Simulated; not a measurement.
CH4F2S, closed shell: a pair in one relaxed arrangement.

The input file, in.yaml:

```yaml
crystal:
  periodic: [false, false, false]
  atoms:
    - {symbol: S, position_ang: [-0.356177, -0.186250, -2.394925]}
    - {symbol: H, position_ang: [-0.087175, 1.000994, -1.829874]}
    - {symbol: H, position_ang: [0.710815, -0.756458, -1.813916]}
    - {symbol: F, position_ang: [0.999062, -0.741689, 0.934814]}
    - {symbol: C, position_ang: [-0.119422, -0.041294, 1.238875]}
    - {symbol: F, position_ang: [0.091305, 1.256123, 0.912695]}
    - {symbol: H, position_ang: [-0.946401, -0.423710, 0.636388]}
    - {symbol: H, position_ang: [-0.291906, -0.107717, 2.316044]}
basis:
  gaussian: {orbitals: def2-SVP}
hamiltonian: {xc: lda}
```

Run by:

```bash
dft run in.yaml --threads 4 --pin off --events-out ev --progress --plain --max-ram 9574MiB
```

The run's output:

```
Functional definition: SPW92
  name "SPW92"
  cite "Dirac, Proc. Camb. Phil. Soc. 26, 376 (1930) doi:10.1017/S0305004100016108"
  cite "Slater, Phys. Rev. 81, 385 (1951) doi:10.1103/PhysRev.81.385"
  cite "Perdew & Wang, Phys. Rev. B 45, 13244 (1992) doi:10.1103/PhysRevB.45.13244"
  exchange = slater_x
  correlation = pw_c
891 factors; their error is unknown
mean field evaluation 1: about -17278.0939 eV, gradient 2.9e1 eV
mean field evaluation 2: about -17277.9171 eV, gradient 3.3e1 eV
mean field evaluation 4: about -17279.9460 eV, gradient 2.2e0 eV
mean field evaluation 8: about -17279.9519 eV, gradient 5.8e-2 eV
mean field evaluation 16: about -17279.8991 eV, gradient 8.4e-6 eV
mean field -17279.89911813 eV, -635.0245798550 hartree, gradient 8.4e-6 eV, S^2 0.000000; 0 other end points of the search recorded, 0 dependent functions left out
reference -17279.89914087 eV, -635.0245806908 hartree; 22, 22 occupied and 58, 58 virtual orbitals, 891 factors
Total energy: -17279.89914087 eV, -635.0245806908 hartree
```

The lines “mean field evaluation” count trial sets of orbitals through the whole run, from several starts and some on an approximate energy, so they need not fall steadily or lie above the final value.

The run took about 0.25 s on 4 CPU threads of an INTEL XEON PLATINUM 8581C (shared host).

Hardware used: 4 threads of Intel Xeon Platinum 8581C. The machine was shared with other jobs. The program was a development build.
